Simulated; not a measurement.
# AlHO (singlet): correlated methods under varied settings at distance Al1–O2 = 1.797 Å, part 2 of 2

Gaussian basis; the settings change from run to run. Earlier steps stand in the parts before.

### Step 6. MRCISD+Q(relaxed)(6,7)/6-31G

Contents of in.yaml:

```yaml
crystal:
  periodic: [false, false, false]
  atoms:
    - {symbol: Al, position_ang: [0.000000, 0.000000, 1.514679]}
    - {symbol: O, position_ang: [0.000000, 0.000000, -0.282321]}
    - {symbol: H, position_ang: [0.000000, 0.000000, -1.232357]}
basis:
  gaussian: {orbitals: 6-31G}
correlation: {method: fic_mrcisd_q_relaxed, electrons: all, active_space: {window: {electrons: 6, orbitals: 7}, states: [{multiplicity: 1, weights: [0.5, 1, 1]}, {multiplicity: 3, weights: [1]}], root: 0}}
```

Started as:

```bash
$ dft run in.yaml --threads 1 --pin off --events-out ev --progress --plain --max-ram 2393MiB
```

Output:

```text
Functional definition: HF
  name "HF"
  cite "Fock, Z. Phys. 61, 126 (1930) doi:10.1007/BF01340294"
  parent pbe
  exchange = exact_x
  correlation = 0
439 factors; integrals over basis functions are off by at most 1.0e-7 eV
mean field evaluation 1: about -8632.7068 eV, gradient 3.8e1 eV
mean field evaluation 2: about -8632.7101 eV, gradient 3.8e1 eV
mean field evaluation 4: about -8635.6782 eV, gradient 1.5e0 eV
mean field evaluation 8: about -8635.6932 eV, gradient 9.2e-4 eV
mean field -8635.69321373 eV, -317.3558721213 hartree, gradient 6.0e-6 eV, S^2 0.000000; 0 other end points of the search recorded, 0 dependent functions left out
reference -8635.69321373 eV, -317.3558721213 hartree; 11, 11 occupied and 13, 13 virtual orbitals, 439 factors
state -8637.00960987 eV, -317.4042487873 hartree
state -8631.44319728 eV, -317.1996868977 hartree
state -8631.34593858 eV, -317.1961127064 hartree
contracted CI cycle   1: correlation -0.00000000 eV, -0.0000000000 hartree, residual 1.66e1 eV
contracted CI cycle   2: correlation -3.00039853 eV, -0.1102626121 hartree, residual 3.33e0 eV
contracted CI cycle   3: correlation -3.17320463 eV, -0.1166131191 hartree, residual 1.60e0 eV
contracted CI cycle   4: correlation -3.21492630 eV, -0.1181463624 hartree, residual 7.46e-1 eV
contracted CI cycle   5: correlation -3.22484321 eV, -0.1185108022 hartree, residual 4.01e-1 eV
contracted CI cycle   6: correlation -3.22736265 eV, -0.1186033899 hartree, residual 1.83e-1 eV
contracted CI cycle   7: correlation -3.22791133 eV, -0.1186235534 hartree, residual 7.77e-2 eV
contracted CI cycle   8: correlation -3.22801009 eV, -0.1186271827 hartree, residual 3.51e-2 eV
contracted CI cycle   9: correlation -3.22803161 eV, -0.1186279735 hartree, residual 1.72e-2 eV
contracted CI cycle  10: correlation -3.22803707 eV, -0.1186281744 hartree, residual 8.32e-3 eV
contracted CI cycle  11: correlation -3.22803823 eV, -0.1186282171 hartree, residual 3.93e-3 eV
contracted CI cycle  12: correlation -3.22803848 eV, -0.1186282262 hartree, residual 1.79e-3 eV
state -8637.00960987 eV, -317.4042487873 hartree; corrected -8640.45446552 eV, -317.5308448973 hartree
contracted CI cycle   1: correlation 0.00000000 eV, 0.0000000000 hartree, residual 1.63e1 eV
contracted CI cycle   2: correlation -2.72014613 eV, -0.0999635263 hartree, residual 3.13e0 eV
contracted CI cycle   3: correlation -2.86511445 eV, -0.1052910138 hartree, residual 1.46e0 eV
contracted CI cycle   4: correlation -2.89736303 eV, -0.1064761273 hartree, residual 6.48e-1 eV
contracted CI cycle   5: correlation -2.90487090 eV, -0.1067520364 hartree, residual 3.54e-1 eV
contracted CI cycle   6: correlation -2.90729853 eV, -0.1068412505 hartree, residual 2.05e-1 eV
contracted CI cycle   7: correlation -2.90811806 eV, -0.1068713677 hartree, residual 1.09e-1 eV
contracted CI cycle   8: correlation -2.90844871 eV, -0.1068835185 hartree, residual 8.66e-2 eV
contracted CI cycle   9: correlation -2.90862314 eV, -0.1068899289 hartree, residual 5.72e-2 eV
contracted CI cycle  10: correlation -2.90870855 eV, -0.1068930676 hartree, residual 4.00e-2 eV
contracted CI cycle  11: correlation -2.90874961 eV, -0.1068945765 hartree, residual 2.88e-2 eV
contracted CI cycle  12: correlation -2.90877025 eV, -0.1068953350 hartree, residual 2.06e-2 eV
contracted CI cycle  13: correlation -2.90877961 eV, -0.1068956790 hartree, residual 1.24e-2 eV
contracted CI cycle  14: correlation -2.90878297 eV, -0.1068958025 hartree, residual 6.81e-3 eV
contracted CI cycle  15: correlation -2.90878392 eV, -0.1068958373 hartree, residual 4.10e-3 eV
contracted CI cycle  16: correlation -2.90878414 eV, -0.1068958454 hartree, residual 2.33e-3 eV
state -8631.44319728 eV, -317.1996868977 hartree; corrected -8634.50948286 eV, -317.3123708143 hartree
contracted CI cycle   1: correlation -0.00000000 eV, -0.0000000000 hartree, residual 1.63e1 eV
contracted CI cycle   2: correlation -2.77501399 eV, -0.1019798830 hartree, residual 3.17e0 eV
contracted CI cycle   3: correlation -2.92404961 eV, -0.1074568410 hartree, residual 1.55e0 eV
contracted CI cycle   4: correlation -2.96324242 eV, -0.1088971505 hartree, residual 8.15e-1 eV
contracted CI cycle   5: correlation -2.96342084 eV, -0.1089037071 hartree, residual 6.86e-1 eV
contracted CI cycle   6: correlation -2.96324455 eV, -0.1088972287 hartree, residual 6.00e-1 eV
contracted CI cycle   7: correlation -2.96959080 eV, -0.1091304489 hartree, residual 3.60e-1 eV
contracted CI cycle   8: correlation -2.97241192 eV, -0.1092341232 hartree, residual 2.26e-1 eV
contracted CI cycle   9: correlation -2.97355323 eV, -0.1092760658 hartree, residual 1.33e-1 eV
contracted CI cycle  10: correlation -2.97370171 eV, -0.1092815221 hartree, residual 1.55e-1 eV
contracted CI cycle  11: correlation -2.97355063 eV, -0.1092759701 hartree, residual 1.50e-1 eV
contracted CI cycle  12: correlation -2.97399423 eV, -0.1092922720 hartree, residual 9.07e-2 eV
contracted CI cycle  13: correlation -2.97414193 eV, -0.1092976999 hartree, residual 4.94e-2 eV
contracted CI cycle  14: correlation -2.97419468 eV, -0.1092996384 hartree, residual 3.14e-2 eV
contracted CI cycle  15: correlation -2.97421067 eV, -0.1093002261 hartree, residual 3.77e-2 eV
contracted CI cycle  16: correlation -2.97412476 eV, -0.1092970689 hartree, residual 1.63e-1 eV
contracted CI cycle  17: correlation -2.97421840 eV, -0.1093005103 hartree, residual 1.85e-2 eV
contracted CI cycle  18: correlation -2.97422544 eV, -0.1093007689 hartree, residual 1.15e-2 eV
contracted CI cycle  19: correlation -2.97422847 eV, -0.1093008804 hartree, residual 7.86e-3 eV
contracted CI cycle  20: correlation -2.97422996 eV, -0.1093009350 hartree, residual 8.89e-3 eV
contracted CI cycle  21: correlation -2.97423148 eV, -0.1093009910 hartree, residual 8.90e-3 eV
contracted CI cycle  22: correlation -2.97423036 eV, -0.1093009498 hartree, residual 5.61e-3 eV
contracted CI cycle  23: correlation -2.97423086 eV, -0.1093009681 hartree, residual 3.32e-3 eV
contracted CI cycle  24: correlation -2.97423107 eV, -0.1093009758 hartree, residual 1.75e-3 eV
state -8631.34593858 eV, -317.1961127064 hartree; corrected -8634.51126267 eV, -317.3124362213 hartree
state -8634.06275682 eV, -317.2959539354 hartree
contracted CI cycle   1: correlation 0.00000000 eV, 0.0000000000 hartree, residual 1.62e1 eV
contracted CI cycle   2: correlation -2.60066390 eV, -0.0955726354 hartree, residual 3.04e0 eV
contracted CI cycle   3: correlation -2.72715157 eV, -0.1002209717 hartree, residual 1.27e0 eV
contracted CI cycle   4: correlation -2.74936405 eV, -0.1010372651 hartree, residual 5.19e-1 eV
contracted CI cycle   5: correlation -2.75417832 eV, -0.1012141864 hartree, residual 2.90e-1 eV
contracted CI cycle   6: correlation -2.75594550 eV, -0.1012791292 hartree, residual 1.85e-1 eV
contracted CI cycle   7: correlation -2.75661222 eV, -0.1013036307 hartree, residual 9.52e-2 eV
contracted CI cycle   8: correlation -2.75680557 eV, -0.1013107361 hartree, residual 5.80e-2 eV
contracted CI cycle   9: correlation -2.75686709 eV, -0.1013129969 hartree, residual 2.97e-2 eV
contracted CI cycle  10: correlation -2.75688459 eV, -0.1013136398 hartree, residual 1.51e-2 eV
contracted CI cycle  11: correlation -2.75688865 eV, -0.1013137893 hartree, residual 7.52e-3 eV
contracted CI cycle  12: correlation -2.75688973 eV, -0.1013138290 hartree, residual 3.93e-3 eV
contracted CI cycle  13: correlation -2.75689003 eV, -0.1013138398 hartree, residual 1.99e-3 eV
state -8634.06275682 eV, -317.2959539354 hartree; corrected -8636.94157821 eV, -317.4017486701 hartree
state -8637.00838423 eV, -317.4042037460 hartree
state -8631.39647068 eV, -317.1979697267 hartree
state -8631.33080528 eV, -317.1955565679 hartree
contracted CI cycle   1: correlation 0.00000000 eV, 0.0000000000 hartree, residual 1.65e1 eV
contracted CI cycle   2: correlation -2.96562101 eV, -0.1089845619 hartree, residual 3.41e0 eV
contracted CI cycle   3: correlation -3.15727686 eV, -0.1160277846 hartree, residual 1.63e0 eV
contracted CI cycle   4: correlation -3.20128439 eV, -0.1176450313 hartree, residual 7.32e-1 eV
contracted CI cycle   5: correlation -3.21032471 eV, -0.1179772569 hartree, residual 3.40e-1 eV
contracted CI cycle   6: correlation -3.21239674 eV, -0.1180534029 hartree, residual 1.44e-1 eV
contracted CI cycle   7: correlation -3.21273745 eV, -0.1180659236 hartree, residual 6.29e-2 eV
contracted CI cycle   8: correlation -3.21279478 eV, -0.1180680305 hartree, residual 2.62e-2 eV
contracted CI cycle   9: correlation -3.21280617 eV, -0.1180684489 hartree, residual 1.18e-2 eV
contracted CI cycle  10: correlation -3.21280861 eV, -0.1180685388 hartree, residual 5.52e-3 eV
contracted CI cycle  11: correlation -3.21280911 eV, -0.1180685572 hartree, residual 2.48e-3 eV
contracted CI cycle  12: correlation -3.21280921 eV, -0.1180685609 hartree, residual 1.12e-3 eV
state -8637.00838423 eV, -317.4042037460 hartree; corrected -8640.45282877 eV, -317.5307847479 hartree
contracted CI cycle   1: correlation -0.00000000 eV, -0.0000000000 hartree, residual 1.62e1 eV
contracted CI cycle   2: correlation -2.69962335 eV, -0.0992093282 hartree, residual 3.32e0 eV
contracted CI cycle   3: correlation -2.87925525 eV, -0.1058106788 hartree, residual 1.71e0 eV
contracted CI cycle   4: correlation -2.92418516 eV, -0.1074618226 hartree, residual 9.09e-1 eV
contracted CI cycle   5: correlation -2.94515443 eV, -0.1082324291 hartree, residual 7.66e-1 eV
contracted CI cycle   6: correlation -2.93104741 eV, -0.1077140054 hartree, residual 9.46e-1 eV
contracted CI cycle   7: correlation -2.93683191 eV, -0.1079265821 hartree, residual 3.09e-1 eV
contracted CI cycle   8: correlation -2.93872375 eV, -0.1079961057 hartree, residual 1.74e-1 eV
contracted CI cycle   9: correlation -2.93939070 eV, -0.1080206159 hartree, residual 1.18e-1 eV
contracted CI cycle  10: correlation -2.93979955 eV, -0.1080356407 hartree, residual 9.38e-2 eV
contracted CI cycle  11: correlation -2.93997880 eV, -0.1080422282 hartree, residual 5.73e-2 eV
contracted CI cycle  12: correlation -2.94005907 eV, -0.1080451780 hartree, residual 4.25e-2 eV
contracted CI cycle  13: correlation -2.94005908 eV, -0.1080451784 hartree, residual 4.13e-2 eV
contracted CI cycle  14: correlation -2.94005812 eV, -0.1080451432 hartree, residual 3.24e-2 eV
contracted CI cycle  15: correlation -2.94008465 eV, -0.1080461181 hartree, residual 2.44e-2 eV
contracted CI cycle  16: correlation -2.94009793 eV, -0.1080466061 hartree, residual 1.62e-2 eV
contracted CI cycle  17: correlation -2.94010299 eV, -0.1080467918 hartree, residual 8.72e-3 eV
contracted CI cycle  18: correlation -2.94010456 eV, -0.1080468496 hartree, residual 5.33e-3 eV
contracted CI cycle  19: correlation -2.94010537 eV, -0.1080468796 hartree, residual 5.02e-3 eV
contracted CI cycle  20: correlation -2.94010466 eV, -0.1080468534 hartree, residual 1.76e-2 eV
contracted CI cycle  21: correlation -2.94010518 eV, -0.1080468723 hartree, residual 2.58e-3 eV
contracted CI cycle  22: correlation -2.94010531 eV, -0.1080468772 hartree, residual 1.49e-3 eV
state -8631.39647068 eV, -317.1979697267 hartree; corrected -8634.51583124 eV, -317.3126041132 hartree
contracted CI cycle   1: correlation 0.00000000 eV, 0.0000000000 hartree, residual 1.62e1 eV
contracted CI cycle   2: correlation -2.74618467 eV, -0.1009204253 hartree, residual 3.26e0 eV
contracted CI cycle   3: correlation -2.91820204 eV, -0.1072419471 hartree, residual 1.68e0 eV
contracted CI cycle   4: correlation -2.96326196 eV, -0.1088978684 hartree, residual 7.80e-1 eV
contracted CI cycle   5: correlation -2.97360601 eV, -0.1092780053 hartree, residual 3.67e-1 eV
contracted CI cycle   6: correlation -2.97625518 eV, -0.1093753606 hartree, residual 1.99e-1 eV
contracted CI cycle   7: correlation -2.97702799 eV, -0.1094037606 hartree, residual 1.18e-1 eV
contracted CI cycle   8: correlation -2.97741494 eV, -0.1094179807 hartree, residual 9.66e-2 eV
contracted CI cycle   9: correlation -2.97765581 eV, -0.1094268327 hartree, residual 7.50e-2 eV
contracted CI cycle  10: correlation -2.97781110 eV, -0.1094325395 hartree, residual 5.51e-2 eV
contracted CI cycle  11: correlation -2.97790363 eV, -0.1094359399 hartree, residual 4.19e-2 eV
contracted CI cycle  12: correlation -2.97794663 eV, -0.1094375201 hartree, residual 2.76e-2 eV
contracted CI cycle  13: correlation -2.97796019 eV, -0.1094380186 hartree, residual 1.43e-2 eV
contracted CI cycle  14: correlation -2.97796424 eV, -0.1094381672 hartree, residual 8.27e-3 eV
contracted CI cycle  15: correlation -2.97796562 eV, -0.1094382181 hartree, residual 4.72e-3 eV
contracted CI cycle  16: correlation -2.97796590 eV, -0.1094382281 hartree, residual 8.13e-3 eV
contracted CI cycle  17: correlation -2.97796544 eV, -0.1094382115 hartree, residual 8.16e-3 eV
contracted CI cycle  18: correlation -2.97796608 eV, -0.1094382348 hartree, residual 2.18e-3 eV
contracted CI cycle  19: correlation -2.97796616 eV, -0.1094382380 hartree, residual 1.14e-3 eV
state -8631.33080528 eV, -317.1955565679 hartree; corrected -8634.51795017 eV, -317.3126819823 hartree
state -8634.09163135 eV, -317.2970150546 hartree
contracted CI cycle   1: correlation -0.00000000 eV, -0.0000000000 hartree, residual 1.61e1 eV
contracted CI cycle   2: correlation -2.55169337 eV, -0.0937730019 hartree, residual 3.09e0 eV
contracted CI cycle   3: correlation -2.68794391 eV, -0.0987801166 hartree, residual 1.36e0 eV
contracted CI cycle   4: correlation -2.71497182 eV, -0.0997733742 hartree, residual 5.81e-1 eV
contracted CI cycle   5: correlation -2.72080521 eV, -0.0999877471 hartree, residual 2.81e-1 eV
contracted CI cycle   6: correlation -2.72225748 eV, -0.1000411170 hartree, residual 1.43e-1 eV
contracted CI cycle   7: correlation -2.72261694 eV, -0.1000543270 hartree, residual 7.08e-2 eV
contracted CI cycle   8: correlation -2.72271781 eV, -0.1000580339 hartree, residual 4.11e-2 eV
contracted CI cycle   9: correlation -2.72274698 eV, -0.1000591059 hartree, residual 2.11e-2 eV
contracted CI cycle  10: correlation -2.72275581 eV, -0.1000594304 hartree, residual 1.12e-2 eV
contracted CI cycle  11: correlation -2.72275878 eV, -0.1000595396 hartree, residual 6.82e-3 eV
contracted CI cycle  12: correlation -2.72275975 eV, -0.1000595752 hartree, residual 4.19e-3 eV
contracted CI cycle  13: correlation -2.72276002 eV, -0.1000595853 hartree, residual 1.95e-3 eV
state -8634.09163135 eV, -317.2970150546 hartree; corrected -8636.93380322 eV, -317.4014629444 hartree
state -8637.00838423 eV, -317.4042037460 hartree; corrected -8640.45282877 eV, -317.5307847479 hartree
state -8631.39647068 eV, -317.1979697267 hartree; corrected -8634.51583124 eV, -317.3126041132 hartree
state -8631.33080528 eV, -317.1955565679 hartree; corrected -8634.51795017 eV, -317.3126819823 hartree
state -8634.09163135 eV, -317.2970150546 hartree; corrected -8636.93380322 eV, -317.4014629444 hartree
WARN: the results are in doubt because another end's mean lies 0.010 eV lower, and its corrected mean 0.001 eV higher
Total energy: -8640.45282877 eV, -317.5307847479 hartree
In doubt: another end's mean lies 0.010 eV lower, and its corrected mean 0.001 eV higher
```

Wall time 28 s (1 thread of Arm Neoverse V1, shared host).

From the report: 1,225 determinants; active occupations (of the averaged states) 1.98, 1.98, 1.14, 0.58, 0.30, 0.02, 0.01. Mind the lines of doubt at the end of the log.

### Step 7. The runs in one table

 † marks a result that the program doubts.

```
                                                     level         correlated  functions  energy (eV)   time
                                         CCSD on UHF/6-31G                all         24   -8640.3439  1.8 s
                         BCCD(T)/6-31G* (on PBE0 orbitals)                all         36   -8643.3396  2.4 s
                                    CCSD(T) on UHF/cc-pVDZ  outside noble gas         37   -8644.0265  1.4 s
                                      CCSD(T) on UHF/6-31G                all         24   -8640.4284  1.4 s
MRCISD+Q(relaxed)(6,7)/6-31G (lowest root of an average) †                all         24   -8640.4528   28 s
```

### Step 8. Results

The summary covers parts 1 to 2.

| quantity | value |
| --- | --- |
| runs | 5 |
| quickest | CCSD(T) on UHF/cc-pVDZ, 1.4 s |
| slowest | MRCISD+Q(relaxed)(6,7)/6-31G (lowest root of an average) †, 28 s |

In words: Total energies in different bases, with other cores or another treatment of relativity can't be set against each other. MRCISD+Q(relaxed)(6,7)/6-31G (lowest root of an average) † took 20 times as long as CCSD(T) on UHF/cc-pVDZ; the jobs differ in more than the method.
